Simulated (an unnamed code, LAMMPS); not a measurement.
# Ladder of methods for the electronic dielectric constant ε∞ of cubic perovskite SrTiO3 (cubic form, which distorts at low temperature)

Reference value: 5.2 (measured, temperature not stated, not corrected to a static lattice; as tabulated in Pishtshev (2010), arXiv:1006.0353).

| level (code) | value | cell (Å³/atom) | difference (%) |
|---|---|---|---|
| ionic model akhtar1995 (shell model, LAMMPS) | 5.70 | 11.83 | +9.6 |
| LDA (unnamed code) | 6.30 ± 0.02 | 11.45 | +21 |
| PBE (unnamed code) | 6.29 ± 0.02 | 12.20 | +21 |
| PBEsol (unnamed code) | 6.31 ± 0.02 | 11.78 | +21 |
| r²SCAN (unnamed code) | 5.64 ± 0.02 | 11.93 | +8.5 |

Leaving aside ionic model akhtar1995, which can be fitted to such values or carry a doubt: Closest of these to the reference: r²SCAN (+8.5 %). Farthest off: LDA (+21 %), PBE (+21 %), PBEsol (+21 %). Of these only r²SCAN lands within 20 %. All 4 levels lie above the reference.

The measured value isn't corrected to a static lattice, so vibrations enter the comparison.  A ± on a computed value is a rough bar: the spread of its extrapolation, a floor set from checks against published values, or a statistical error. Ionic model akhtar1995, LDA, PBE, PBEsol, r²SCAN: the relaxation could not lower the start's symmetry, so the cell can be a saddle point above a distorted one. Each level is taken at its own relaxed cell. Cutoffs differ between the levels. The unnamed code's density-functional and Hartree–Fock values are scalar-relativistic unless marked +SOC, with PAW data made under PBE.

Empirical potentials (ionic model akhtar1995) are fitted to chosen data, which need not cover the solid at hand: agreement can be built in, and what lay outside the fit can be far off.

Differences are worked out from the printed values.

The unnamed code is a first-principles code.
